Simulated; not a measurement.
Rock-salt CsF, treated with HSE06 (PAW).

Numerical settings: plane-wave cutoff 460 eV, 8×8×8 k mesh, Fermi–Dirac smearing 0.01 eV, scalar-relativistic PAW data made under PBE.

The cell is scaled about its equilibrium volume:

```json
[
 {"V (Å³/atom)": "26.502", "P (GPa)": "1.33", "direct gap at Γ (eV)": "7.815", "smallest gap on the k mesh (eV)": "7.350"},
 {"V (Å³/atom)": "27.199", "P (GPa)": "0.62", "direct gap at Γ (eV)": "7.674", "smallest gap on the k mesh (eV)": "7.253"},
 {"V (Å³/atom)": "28.046", "P (GPa)": "-0.11", "direct gap at Γ (eV)": "7.512", "smallest gap on the k mesh (eV)": "7.140"},
 {"V (Å³/atom)": "28.594", "P (GPa)": "-0.52", "direct gap at Γ (eV)": "7.412", "smallest gap on the k mesh (eV)": "7.069"},
 {"V (Å³/atom)": "29.291", "P (GPa)": "-0.96", "direct gap at Γ (eV)": "7.291", "smallest gap on the k mesh (eV)": "6.982"}
]
```

The fundamental gap (7.16 eV at the equilibrium volume, on the SCF mesh) lies elsewhere than Γ–Γ.

Measured, for comparison: band gap 9.9 eV (temperature not stated, not corrected to a static lattice, sources range from 9.90 to 10.00; as tabulated in Aguado et al. (1998), arXiv:cond-mat/9809176).

Spin–orbit coupling is not included.
